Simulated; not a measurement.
Rock-salt TiC was calculated with r²SCAN (plane waves, PAW).

Numerical settings: plane-wave cutoff 600 eV, 26×26×26 k mesh, Fermi–Dirac smearing 0.062 eV (set by the program), no spin polarisation, scalar-relativistic PAW data made under PBE.

Computed at the level's own relaxed cell.

```
CELL_PARAMETERS angstrom
      0.00000     2.16386     2.16386
      2.16386     0.00000     2.16386
      2.16386     2.16386     0.00000
ATOMIC_POSITIONS crystal
  Ti 0.00000 0.00000 0.00000
  C  0.50000 0.50000 0.50000
```

**Question.** Give the elastic tensor (Voigt notation, GPa, ions relaxed, in the Cartesian axes of the cell as printed).

**Answer.** 
```
  529.9   128.7   128.7     0.0     0.0     0.0
  128.7   529.9   128.7     0.0     0.0     0.0
  128.7   128.7   529.9     0.0     0.0     0.0
    0.0     0.0     0.0   189.8     0.0     0.0
    0.0     0.0     0.0     0.0   189.8     0.0
    0.0     0.0     0.0     0.0     0.0   189.8
```

Measured, for comparison: elastic constant C11 500 GPa (temperature not stated, no zero-point or thermal correction, our sources range from 500 to 514; as tabulated in Jochym et al. (1999), arXiv:1301.6077); elastic constant C12 113 GPa (temperature not stated, no zero-point or thermal correction, our sources range from 106 to 113; as tabulated in Jochym et al. (1999), arXiv:1301.6077); elastic constant C44 175 GPa (temperature not stated, no zero-point or thermal correction; as tabulated in Jochym et al. (1999), arXiv:1301.6077). Computed (rounded) less measured: elastic constant C11 +6 % (+3 % to +6 % over the range), elastic constant C12 +14 % (+14 % to +22 % over the range), elastic constant C44 +9 %. A static lattice is as a rule a little smaller and stiffer than an uncorrected measurement, which narrows the difference in the elastic constant C11, elastic constant C44 and would widen misses of the other sign.

The program is a quantum-chemistry and plane-wave code.
